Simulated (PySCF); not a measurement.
# Cl2: core binding energies at several levels of theory, part 2 of 2

PySCF 2.14.0. Atoms count from 0. The steps go on from the part before.

### Step 10. X-ray photoelectron lines: CAM-B3LYP, X2C

What the job is given:

```
{"job": {"kind": "xps", "xc": "CAM-B3LYP"}, "charge": 0, "multiplicity": 1}
Cl     1.021464    -0.028672     0.001583
Cl    -1.003974    -0.000138    -0.013713
```

Level: delta-SCF UKS CAM-B3LYP, pcX-2 on the ionised atom, pcseg-1 elsewhere, spin-free X2C.

What it wrote:

```text
ground state, core basis on atom 0 (Cl), 78 functions
  cycle   1  E = -923.07283750  |g| = 1.96e-01
  cycle   2  E = -923.07813073  |g| = 1.29e-01
  cycle   3  E = -923.08161600  |g| = 1.34e-02
  cycle   4  E = -923.08165725  |g| = 3.86e-03
  cycle   5  E = -923.08166218  |g| = 1.77e-03
  cycle   6  E = -923.08166208  |g| = 4.15e-04
  E(ground) = -923.08114618 Eh
hole in Cl 1s of atom 0
  cycle   1  E = -817.88845616  |g| = 5.52e+00
  cycle   2  E = -818.57632416  |g| = 1.99e+00
  cycle   3  E = -818.97950317  |g| = 5.83e-01
  cycle   4  E = -819.10743990  |g| = 1.83e-01
  cycle   5  E = -819.12569474  |g| = 1.45e-02
  cycle   6  E = -819.12579352  |g| = 5.95e-03
  cycle   7  E = -819.12580859  |g| = 1.00e-03
  cycle   8  E = -819.12581006  |g| = 3.82e-04
  E(ion) = -819.12526862 Eh   <S^2> = 0.7516   hole on atom = 1.000   binding energy = 2828.784 eV
hole in Cl 2p of atom 0
  cycle   1  E = -914.97820847  |g| = 1.65e+00
  cycle   2  E = -915.13170610  |g| = 1.10e+00
  cycle   3  E = -915.41699743  |g| = 1.53e-01
  cycle   4  E = -915.42939859  |g| = 5.81e-02
  cycle   5  E = -915.43129284  |g| = 6.39e-03
  cycle   6  E = -915.43132223  |g| = 2.77e-03
  cycle   7  E = -915.43133611  |g| = 1.12e-03
  cycle   8  E = -915.43134194  |g| = 2.77e-04
  E(ion) = -915.43090949 Eh   <S^2> = 0.7573   hole on atom = 1.001   binding energy = 208.174 eV
  2p3/2 = 207.353 eV   2p1/2 = 209.031 eV
```

It took 2 s on 1 thread of Arm Neoverse V1, shared host; peak memory 0.28 GiB.

The holes in one table. −ε is the ground-state orbital energy:

| hole | stands for | environment | ΔSCF (eV; 2p as the shell's mean) | −ε (eV) | ⟨S²⟩ | measured (eV) |
| --- | --- | --- | --- | --- | --- | --- |
| Cl1s on Cl0 | Cl0, Cl1 | chlorine bonded to Cl | 2828.78 | 2775.6 | 0.752 | 2830.20 |
| Cl2p on Cl0 | Cl0, Cl1 | chlorine bonded to Cl | 207.91 | 199.7 | 0.757 | – |

Measured: gas; Zheng, Zhang, Jin, Southworth, Cheng, Phys. Chem. Chem. Phys. 2022, 24, 13587.

Each hole run stands for the others of its class of like atoms.

With the spin-orbit splitting: Cl0 2p3/2 207.35, 2p1/2 209.03 eV. The table gives each 2p level as the mean over the whole 2p shell (two parts 2p3/2, one part 2p1/2), which differs a little from the single hole in the log.

### Step 11. Core-electron binding energies: SCAN, X2C

What the job is given:

```
{"job": {"kind": "xps", "basis": "pcX-1"}, "charge": 0, "multiplicity": 1}
Cl     1.021464    -0.028672     0.001583
Cl    -1.003974    -0.000138    -0.013713
```

Method: delta-SCF UKS SCAN, pcX-1 on the ionised atom, pcseg-1 elsewhere, spin-free X2C.

What it wrote:

```text
ground state, core basis on atom 0 (Cl), 58 functions
  cycle   1  E = -923.10906145  |g| = 1.29e-01
  cycle   2  E = -923.11090008  |g| = 6.76e-02
  cycle   3  E = -923.11184240  |g| = 3.17e-02
  cycle   4  E = -923.11207060  |g| = 1.55e-02
  cycle   5  E = -923.11212330  |g| = 2.51e-03
  cycle   6  E = -923.11212567  |g| = 5.48e-04
  cycle   7  E = -923.11212633  |g| = 3.51e-05
  E(ground) = -923.10077686 Eh
hole in Cl 1s of atom 0
  cycle   1  E = -817.85102383  |g| = 5.47e+00
  cycle   2  E = -818.31496715  |g| = 2.14e+00
  cycle   3  E = -818.47164454  |g| = 1.02e+00
  cycle   4  E = -818.98178132  |g| = 3.83e-01
  cycle   5  E = -819.08093529  |g| = 5.65e-02
  cycle   6  E = -819.08258998  |g| = 2.32e-02
  cycle   7  E = -819.08282865  |g| = 6.51e-03
  cycle   8  E = -819.08285265  |g| = 1.89e-03
  cycle   9  E = -819.08285518  |g| = 6.98e-04
  cycle  10  E = -819.08285598  |g| = 1.70e-04
  E(ion) = -819.07577721 Eh   <S^2> = 0.7544   hole on atom = 1.000   binding energy = 2830.664 eV
hole in Cl 2p of atom 0
  cycle   1  E = -914.98414151  |g| = 1.70e+00
  cycle   2  E = -914.94049604  |g| = 1.27e+00
  cycle   3  E = -915.32654141  |g| = 4.10e-01
  cycle   4  E = -915.42515716  |g| = 1.31e-01
  cycle   5  E = -915.43645270  |g| = 2.57e-02
  cycle   6  E = -915.43676794  |g| = 8.45e-03
  cycle   7  E = -915.43679951  |g| = 7.58e-04
  cycle   8  E = -915.43680028  |g| = 2.18e-04
  E(ion) = -915.42950891 Eh   <S^2> = 0.7532   hole on atom = 1.001   binding energy = 208.746 eV
  2p3/2 = 208.073 eV   2p1/2 = 209.722 eV
```

Wall time 0.9 s (1 thread of Arm Neoverse V1, shared host); peak memory 0.28 GiB.

Binding energies by hole, beside the orbital energy of the ground state; the difference holds orbital relaxation and, for a density functional, its self-interaction error:

| hole | stands for | environment | ΔSCF (eV; 2p as the shell's mean) | −ε (eV) | ⟨S²⟩ | measured (eV) |
| --- | --- | --- | --- | --- | --- | --- |
| Cl1s on Cl0 | Cl0, Cl1 | chlorine bonded to Cl | 2830.66 | 2765.3 | 0.754 | 2830.20 |
| Cl2p on Cl0 | Cl0, Cl1 | chlorine bonded to Cl | 208.62 | 195.0 | 0.753 | – |

Measured: gas; Zheng, Zhang, Jin, Southworth, Cheng, Phys. Chem. Chem. Phys. 2022, 24, 13587.

Each hole run stands for the others of its class of like atoms.

With the spin-orbit splitting: Cl0 2p3/2 208.07, 2p1/2 209.72 eV. The table gives each 2p level as the mean over the whole 2p shell (two parts 2p3/2, one part 2p1/2), which differs a little from the single hole in the log.

### Step 12. Core holes by ΔSCF: SCAN, X2C

What the job is given:

```
{"job": {"kind": "xps", "basis": "cc-pCVTZ"}, "charge": 0, "multiplicity": 1}
Cl     1.021464    -0.028672     0.001583
Cl    -1.003974    -0.000138    -0.013713
```

With the program's defaults for keys left out, this is: delta-SCF UKS SCAN, cc-pCVTZ on the ionised atom, pcseg-1 elsewhere, spin-free X2C.

What it wrote:

```text
ground state, core basis on atom 0 (Cl), 77 functions
  cycle   1  E = -922.99658535  |g| = 1.28e-01
  cycle   2  E = -922.99885566  |g| = 6.22e-02
  cycle   3  E = -922.99943240  |g| = 2.40e-02
  cycle   4  E = -922.99953846  |g| = 6.42e-03
  cycle   5  E = -922.99954905  |g| = 1.50e-03
  cycle   6  E = -922.99954857  |g| = 1.45e-03
  cycle   7  E = -922.99954839  |g| = 4.98e-05
  E(ground) = -922.98775968 Eh
hole in Cl 1s of atom 0
  cycle   1  E = -817.80042215  |g| = 5.20e+00
  cycle   2  E = -818.09980714  |g| = 2.20e+00
  cycle   3  E = -818.23934943  |g| = 1.12e+00
  cycle   4  E = -818.92363446  |g| = 3.90e-01
  cycle   5  E = -819.02048204  |g| = 8.74e-02
  cycle   6  E = -819.02321414  |g| = 4.40e-02
  cycle   7  E = -819.02386232  |g| = 6.31e-03
  cycle   8  E = -819.02388599  |g| = 2.84e-03
  cycle   9  E = -819.02389057  |g| = 1.06e-03
  cycle  10  E = -819.02389214  |g| = 3.91e-04
  E(ion) = -819.01732379 Eh   <S^2> = 0.7546   hole on atom = 1.000   binding energy = 2829.180 eV
hole in Cl 2p of atom 0
  cycle   1  E = -914.87343097  |g| = 1.73e+00
  cycle   2  E = -914.70449023  |g| = 1.37e+00
  cycle   3  E = -915.14555111  |g| = 5.29e-01
  cycle   4  E = -915.31387807  |g| = 1.66e-01
  cycle   5  E = -915.32984565  |g| = 5.17e-02
  cycle   6  E = -915.33083818  |g| = 1.19e-02
  cycle   7  E = -915.33088507  |g| = 1.48e-03
  cycle   8  E = -915.33088573  |g| = 4.13e-04
  E(ion) = -915.32209030 Eh   <S^2> = 0.7532   hole on atom = 1.001   binding energy = 208.593 eV
  2p3/2 = 207.971 eV   2p1/2 = 209.604 eV
```

Wall time 1.9 s (1 thread of Arm Neoverse V1, shared host); peak memory 0.28 GiB.

Binding energies by hole, beside the orbital energy of the ground state; the difference holds orbital relaxation and, for a density functional, its self-interaction error:

| hole | stands for | environment | ΔSCF (eV; 2p as the shell's mean) | −ε (eV) | ⟨S²⟩ | measured (eV) |
| --- | --- | --- | --- | --- | --- | --- |
| Cl1s on Cl0 | Cl0, Cl1 | chlorine bonded to Cl | 2829.18 | 2763.7 | 0.755 | 2830.20 |
| Cl2p on Cl0 | Cl0, Cl1 | chlorine bonded to Cl | 208.52 | 195.0 | 0.753 | – |

Measured: gas; Zheng, Zhang, Jin, Southworth, Cheng, Phys. Chem. Chem. Phys. 2022, 24, 13587.

Each hole run stands for the others of its class of like atoms.

With the spin-orbit splitting: Cl0 2p3/2 207.97, 2p1/2 209.60 eV. The table gives each 2p level as the mean over the whole 2p shell (two parts 2p3/2, one part 2p1/2), which differs a little from the single hole in the log.

### Step 13. Core holes by ΔSCF: SCAN, X2C

What the job is given:

```
{"job": {"kind": "xps", "basis": "def2-TZVP"}, "charge": 0, "multiplicity": 1}
Cl     1.021464    -0.028672     0.001583
Cl    -1.003974    -0.000138    -0.013713
```

Level: delta-SCF UKS SCAN, def2-TZVP on the ionised atom, pcseg-1 elsewhere, spin-free X2C.

What it wrote:

```text
ground state, core basis on atom 0 (Cl), 55 functions
  cycle   1  E = -922.96210545  |g| = 1.09e-01
  cycle   2  E = -922.96437554  |g| = 5.36e-02
  cycle   3  E = -922.96490747  |g| = 2.22e-02
  cycle   4  E = -922.96501515  |g| = 6.71e-03
  cycle   5  E = -922.96502917  |g| = 2.70e-03
  cycle   6  E = -922.96503104  |g| = 6.28e-04
  cycle   7  E = -922.96503128  |g| = 3.33e-05
  E(ground) = -922.95273779 Eh
hole in Cl 1s of atom 0
  cycle   1  E = -817.69324767  |g| = 3.72e+00
  cycle   2  E = -817.94843718  |g| = 1.77e+00
  cycle   3  E = -818.15973820  |g| = 9.59e-01
  cycle   4  E = -818.73666477  |g| = 2.49e-01
  cycle   5  E = -818.77669634  |g| = 7.44e-02
  cycle   6  E = -818.77918793  |g| = 2.56e-02
  cycle   7  E = -818.77948390  |g| = 4.12e-03
  cycle   8  E = -818.77949770  |g| = 1.62e-03
  cycle   9  E = -818.77950075  |g| = 6.87e-04
  cycle  10  E = -818.77950109  |g| = 2.33e-04
  E(ion) = -818.77473429 Eh   <S^2> = 0.7544   hole on atom = 1.000   binding energy = 2834.828 eV
hole in Cl 2p of atom 0
  cycle   1  E = -914.82790062  |g| = 1.61e+00
  cycle   2  E = -914.67378623  |g| = 1.26e+00
  cycle   3  E = -915.09123271  |g| = 5.19e-01
  cycle   4  E = -915.26287453  |g| = 1.30e-01
  cycle   5  E = -915.27267694  |g| = 4.62e-02
  cycle   6  E = -915.27367362  |g| = 8.27e-03
  cycle   7  E = -915.27370203  |g| = 1.15e-03
  cycle   8  E = -915.27370340  |g| = 3.50e-04
  E(ion) = -915.26617414 Eh   <S^2> = 0.7527   hole on atom = 1.001   binding energy = 209.162 eV
  2p3/2 = 208.506 eV   2p1/2 = 210.133 eV
```

Run time: 1.1 s. Hardware: 1 thread of Arm Neoverse V1, shared host; peak memory 0.28 GiB.

The holes in one table. −ε is the ground-state orbital energy:

| hole | stands for | environment | ΔSCF (eV; 2p as the shell's mean) | −ε (eV) | ⟨S²⟩ | measured (eV) |
| --- | --- | --- | --- | --- | --- | --- |
| Cl1s on Cl0 | Cl0, Cl1 | chlorine bonded to Cl | 2834.83 | 2766.1 | 0.754 | 2830.20 |
| Cl2p on Cl0 | Cl0, Cl1 | chlorine bonded to Cl | 209.05 | 195.2 | 0.753 | – |

Measured: gas; Zheng, Zhang, Jin, Southworth, Cheng, Phys. Chem. Chem. Phys. 2022, 24, 13587.

Each hole run stands for the others of its class of like atoms.

With the spin-orbit splitting: Cl0 2p3/2 208.51, 2p1/2 210.13 eV. The table gives each 2p level as the mean over the whole 2p shell (two parts 2p3/2, one part 2p1/2), which differs a little from the single hole in the log.

### Step 14. X-ray photoelectron lines: SCAN, X2C

What the job is given:

```
{"job": {"kind": "xps", "basis": "unc-def2-TZVP"}, "charge": 0, "multiplicity": 1}
Cl     1.021464    -0.028672     0.001583
Cl    -1.003974    -0.000138    -0.013713
```

With the program's defaults for keys left out, this is: delta-SCF UKS SCAN, unc-def2-TZVP on the ionised atom, pcseg-1 elsewhere, spin-free X2C.

What it wrote:

```text
ground state, core basis on atom 0 (Cl), 81 functions
  cycle   1  E = -923.13101236  |g| = 1.40e-01
  cycle   2  E = -923.13330642  |g| = 6.18e-02
  cycle   3  E = -923.13383949  |g| = 2.80e-02
  cycle   4  E = -923.13398154  |g| = 8.01e-03
  cycle   5  E = -923.13399827  |g| = 2.71e-03
  cycle   6  E = -923.13400193  |g| = 1.26e-03
  cycle   7  E = -923.13400175  |g| = 6.45e-05
  E(ground) = -923.12193143 Eh
hole in Cl 1s of atom 0
  cycle   1  E = -817.87509296  |g| = 5.47e+00
  cycle   2  E = -818.17031833  |g| = 2.28e+00
  cycle   3  E = -818.28015780  |g| = 1.16e+00
  cycle   4  E = -818.96078457  |g| = 4.77e-01
  cycle   5  E = -819.10430105  |g| = 8.90e-02
  cycle   6  E = -819.10699007  |g| = 4.91e-02
  cycle   7  E = -819.10777156  |g| = 8.23e-03
  cycle   8  E = -819.10780934  |g| = 3.66e-03
  cycle   9  E = -819.10781787  |g| = 1.34e-03
  cycle  10  E = -819.10781833  |g| = 4.78e-04
  E(ion) = -819.10094750 Eh   <S^2> = 0.7548   hole on atom = 1.000   binding energy = 2830.555 eV
hole in Cl 2p of atom 0
  cycle   1  E = -915.00834067  |g| = 1.72e+00
  cycle   2  E = -914.83038999  |g| = 1.41e+00
  cycle   3  E = -915.29291098  |g| = 5.14e-01
  cycle   4  E = -915.44515669  |g| = 1.84e-01
  cycle   5  E = -915.46506195  |g| = 4.97e-02
  cycle   6  E = -915.46596319  |g| = 1.59e-02
  cycle   7  E = -915.46605063  |g| = 1.74e-03
  cycle   8  E = -915.46605468  |g| = 6.13e-04
  cycle   9  E = -915.46605219  |g| = 2.76e-04
  E(ion) = -915.45765612 Eh   <S^2> = 0.7530   hole on atom = 1.001   binding energy = 208.556 eV
  2p3/2 = 207.902 eV   2p1/2 = 209.556 eV
```

It took 1.5 s on 1 thread of Arm Neoverse V1, shared host; peak memory 0.28 GiB.

Binding energies by hole, beside the orbital energy of the ground state; the difference holds orbital relaxation and, for a density functional, its self-interaction error:

| hole | stands for | environment | ΔSCF (eV; 2p as the shell's mean) | −ε (eV) | ⟨S²⟩ | measured (eV) |
| --- | --- | --- | --- | --- | --- | --- |
| Cl1s on Cl0 | Cl0, Cl1 | chlorine bonded to Cl | 2830.56 | 2765.2 | 0.755 | 2830.20 |
| Cl2p on Cl0 | Cl0, Cl1 | chlorine bonded to Cl | 208.45 | 195.0 | 0.753 | – |

Measured: gas; Zheng, Zhang, Jin, Southworth, Cheng, Phys. Chem. Chem. Phys. 2022, 24, 13587.

Each hole run stands for the others of its class of like atoms.

With the spin-orbit splitting: Cl0 2p3/2 207.90, 2p1/2 209.56 eV. The table gives each 2p level as the mean over the whole 2p shell (two parts 2p3/2, one part 2p1/2), which differs a little from the single hole in the log.

### Step 15. Core-electron binding energies: SCAN, non-relativistic

What the job is given:

```
{"job": {"kind": "xps", "x2c": false}, "charge": 0, "multiplicity": 1}
Cl     1.021464    -0.028672     0.001583
Cl    -1.003974    -0.000138    -0.013713
```

Method: delta-SCF UKS SCAN, pcX-2 on the ionised atom, pcseg-1 elsewhere, non-relativistic.

What it wrote:

```text
ground state, core basis on atom 0 (Cl), 78 functions
  cycle   1  E = -920.45856869  |g| = 4.79e-01
  cycle   2  E = -920.46066847  |g| = 8.61e-02
  cycle   3  E = -920.46063569  |g| = 7.63e-02
  cycle   4  E = -920.46191626  |g| = 1.31e-02
  cycle   5  E = -920.46194896  |g| = 7.63e-03
  cycle   6  E = -920.46196164  |g| = 6.31e-04
  cycle   7  E = -920.46196355  |g| = 8.06e-05
  E(ground) = -920.44892980 Eh
hole in Cl 1s of atom 0
  cycle   1  E = -815.58103527  |g| = 5.42e+00
  cycle   2  E = -815.93975025  |g| = 2.20e+00
  cycle   3  E = -816.08473742  |g| = 1.09e+00
  cycle   4  E = -816.68639586  |g| = 4.13e-01
  cycle   5  E = -816.79797100  |g| = 7.72e-02
  cycle   6  E = -816.80045160  |g| = 3.89e-02
  cycle   7  E = -816.80102485  |g| = 6.84e-03
  cycle   8  E = -816.80105247  |g| = 3.07e-03
  cycle   9  E = -816.80105943  |g| = 1.21e-03
  cycle  10  E = -816.80106016  |g| = 4.03e-04
  E(ion) = -816.79391520 Eh   <S^2> = 0.7549   hole on atom = 1.000   binding energy = 2820.597 eV
hole in Cl 2p of atom 0
  cycle   1  E = -912.33656696  |g| = 1.70e+00
  cycle   2  E = -912.21508595  |g| = 1.35e+00
  cycle   3  E = -912.65051670  |g| = 4.62e-01
  cycle   4  E = -912.77579496  |g| = 1.55e-01
  cycle   5  E = -912.78995090  |g| = 3.93e-02
  cycle   6  E = -912.79055622  |g| = 1.44e-02
  cycle   7  E = -912.79063865  |g| = 1.35e-03
  cycle   8  E = -912.79063888  |g| = 4.91e-04
  E(ion) = -912.78270806 Eh   <S^2> = 0.7529   hole on atom = 1.001   binding energy = 208.609 eV
  2p3/2 = 207.940 eV   2p1/2 = 209.573 eV
```

Wall time 1.4 s (1 thread of Arm Neoverse V1, shared host); peak memory 0.28 GiB.

Binding energies by hole, beside the orbital energy of the ground state; the difference holds orbital relaxation and, for a density functional, its self-interaction error:

| hole | stands for | environment | ΔSCF (eV; 2p as the shell's mean) | −ε (eV) | ⟨S²⟩ | measured (eV) |
| --- | --- | --- | --- | --- | --- | --- |
| Cl1s on Cl0 | Cl0, Cl1 | chlorine bonded to Cl | 2820.60 | 2755.3 | 0.755 | 2830.20 |
| Cl2p on Cl0 | Cl0, Cl1 | chlorine bonded to Cl | 208.48 | 195.0 | 0.753 | – |

Measured: gas; Zheng, Zhang, Jin, Southworth, Cheng, Phys. Chem. Chem. Phys. 2022, 24, 13587.

Each hole run stands for the others of its class of like atoms.

With the spin-orbit splitting: Cl0 2p3/2 207.94, 2p1/2 209.57 eV. The table gives each 2p level as the mean over the whole 2p shell (two parts 2p3/2, one part 2p1/2), which differs a little from the single hole in the log.

### Step 16. Outcome

The summary covers parts 1 to 2.

| quantity | value |
| --- | --- |
| point group | Dinfh |
| rotational constants (main isotopes) | 7.04, 7.04 GHz |
| Cl1s binding energies, SCAN/pcX-2 | Cl0 2830.64 eV |
| Cl2p binding energies, SCAN/pcX-2 | Cl0 208.51 eV |
| Cl1s binding energies, r2SCAN/pcX-2 | Cl0 2830.15 eV |
| Cl2p binding energies, r2SCAN/pcX-2 | Cl0 208.33 eV |
| Cl1s binding energies, B3LYP/pcX-2 | Cl0 2828.20 eV |
| Cl2p binding energies, B3LYP/pcX-2 | Cl0 207.98 eV |
| Cl1s binding energies, PBE0/pcX-2 | Cl0 2827.60 eV |
| Cl2p binding energies, PBE0/pcX-2 | Cl0 207.81 eV |
| Cl1s binding energies, PBE/pcX-2 | Cl0 2826.12 eV |
| Cl2p binding energies, PBE/pcX-2 | Cl0 207.35 eV |
| Cl1s binding energies, TPSS/pcX-2 | Cl0 2828.82 eV |
| Cl2p binding energies, TPSS/pcX-2 | Cl0 207.32 eV |
| Cl1s binding energies, HF/pcX-2 | Cl0 2831.54 eV |
| Cl2p binding energies, HF/pcX-2 | Cl0 207.76 eV |
| Cl1s binding energies, CAM-B3LYP/pcX-2 | Cl0 2828.78 eV |
| Cl2p binding energies, CAM-B3LYP/pcX-2 | Cl0 207.91 eV |
| Cl1s binding energies, SCAN/pcX-1 | Cl0 2830.66 eV |
| Cl2p binding energies, SCAN/pcX-1 | Cl0 208.62 eV |
| Cl1s binding energies, SCAN/cc-pCVTZ | Cl0 2829.18 eV |
| Cl2p binding energies, SCAN/cc-pCVTZ | Cl0 208.52 eV |
| Cl1s binding energies, SCAN/def2-TZVP | Cl0 2834.83 eV |
| Cl2p binding energies, SCAN/def2-TZVP | Cl0 209.05 eV |
| Cl1s binding energies, SCAN/unc-def2-TZVP | Cl0 2830.56 eV |
| Cl2p binding energies, SCAN/unc-def2-TZVP | Cl0 208.45 eV |
| Cl1s binding energies, SCAN/pcX-2, non-relativistic | Cl0 2820.60 eV |
| Cl2p binding energies, SCAN/pcX-2, non-relativistic | Cl0 208.48 eV |

**Reading.** Single values in the summary come from the first run of each kind that ended normally (SCAN/pcX-2), which need not be the best level. At SCAN/pcX-2 the measured binding energy compared here is missed by +0.44 eV. At r2SCAN/pcX-2 the measured binding energy compared here is missed by -0.05 eV. At B3LYP/pcX-2 the measured binding energy compared here is missed by -2.00 eV. At PBE0/pcX-2 the measured binding energy compared here is missed by -2.60 eV. At PBE/pcX-2 the measured binding energy compared here is missed by -4.08 eV. At TPSS/pcX-2 the measured binding energy compared here is missed by -1.38 eV. At SCAN/cc-pCVTZ the measured binding energy compared here is missed by -1.02 eV. At SCAN/def2-TZVP the measured binding energy compared here is missed by +4.63 eV. At SCAN/unc-def2-TZVP the measured binding energy compared here is missed by +0.36 eV. At SCAN/pcX-2, non-relativistic the measured binding energy compared here is missed by -9.60 eV.
